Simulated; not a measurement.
# MoP$_{4}$: vacancies and the chemical potential

Computed with DFT PBE, scalar-relativistic, plane waves, PAW.

Plane waves to 420 eV, a k mesh through Γ of 6×6×4 on the computed 19-atom cell and Gaussian smearing (0.10 eV); no spin polarisation.

The ordered crystal (C2/c, 16.42 Å³/atom, no gap on the mesh), relaxed at this level:

```
CELL_PARAMETERS angstrom
2.67090 -5.60655 -0.00187
2.67090 5.60655 -0.00187
-2.06648 0.00000 5.48362
ATOMIC_POSITIONS crystal
Mo 0.94107 0.05893 0.25000
Mo 0.05893 0.94107 0.75000
P 0.18422 0.37307 0.68273
P 0.62693 0.81578 0.81727
P 0.81578 0.62693 0.31727
P 0.37307 0.18422 0.18273
P 0.05535 0.49925 0.18941
P 0.50075 0.94465 0.31059
P 0.94465 0.50075 0.81059
P 0.49925 0.05535 0.68941
```

The crystal stands on its own mesh of 8×8×8. The changed cells were relaxed on coarser meshes and computed once more on meshes like the one named, which can leave forces up to 0.25 eV/Å.

The crystal forms from the elements' standard states with -0.366 eV/atom, or -0.46 eV per P. From a supercell of 20 atoms neutral P atoms were removed at random and the cells relaxed:

```json
{"P removed": "1", "energy a vacancy, P-rich (eV)": "2.82", "volume / perfect": "0.992", "gap on mesh (eV)": "0.00"}
```

**Question.** Over what range can the formation energy of the neutral P vacancy move?

**Answer.** With k vacancies in the cell, E_v = [E(defect cell) − E(perfect cell)]/k + μ(P). With μ counted from the standard state, the compound is stable against the two elements for -0.46 eV ≤ Δμ ≤ 0, so for the most dilute cell E_v runs from 2.82 eV (P-rich) to 2.82 − 0.46 = 2.36 eV (Mo-rich). At 1000 K the site fraction 1/[1 + exp(E_v/k_BT)] spans 6e-15 to 1e-12. Other phases of the two elements can narrow the range. Vacancies of Mo, antisites and interstitials weren't computed and can be far cheaper. Even the most dilute cell lacks 6.2 % of its P, far from an isolated defect. P has more than one kind of site here, and this is the cost on the site drawn.

A cell with an odd number of electrons, run without spin, has no gap by construction; a spin-polarised state may open one and lie lower.

Cost: 4 runs of about 16 core-minutes in all (earlier runs that led there not counted), on Arm Neoverse V2 (shared hosts).